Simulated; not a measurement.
With r²SCAN in a plane-wave PAW code, PtS2 in the CdI2 type structure (P-3m1) relaxes to a = 3.548 Å, c = 5.615 Å. Pt has 6 nearest neighbours from 2.39 Å (octahedral); S has 3 nearest neighbours from 2.39 Å (trigonal pyramidal). Against the elements it lies at -0.45 eV/atom, with no fitted shifts.

It is gapped at this level: 1.23 eV (indirect).

Measured, for comparison: gap (eV) 0.70 [bulk, cited; temperature not stated; as given in Two-dimensional noble-metal chalcogenides and phosphochalcogenides, Angew. Chem. Int. Ed. (2020), anie201914886, PMC7463173] against 1.23 (no spin–orbit coupling); a (Å) 3.542 [temperature not stated; as given in Torbjörn Björkman, The Journal of Chemical Physics (2014), arXiv:1406.2436] against 3.548; c (Å) 5.036 [temperature not stated; as given in Torbjörn Björkman, The Journal of Chemical Physics (2014), arXiv:1406.2436] against 5.615. The calculation is for a static lattice.

The r²SCAN relaxation kept the symmetry of its start. The run is not spin-polarised. A crystal of weakly bound layers computed without a dispersion correction: the cell and the soft elastic constants depend strongly on that. The references are the lowest solids computed at this level, not always the standard phases. Spin–orbit coupling is left out wherever it is not named.

Potentials: the earlier of the program's two PAW sets. The files were generated under PBE; for other functionals the program regenerates the frozen cores, and for LDA and PBEsol the local potential too.
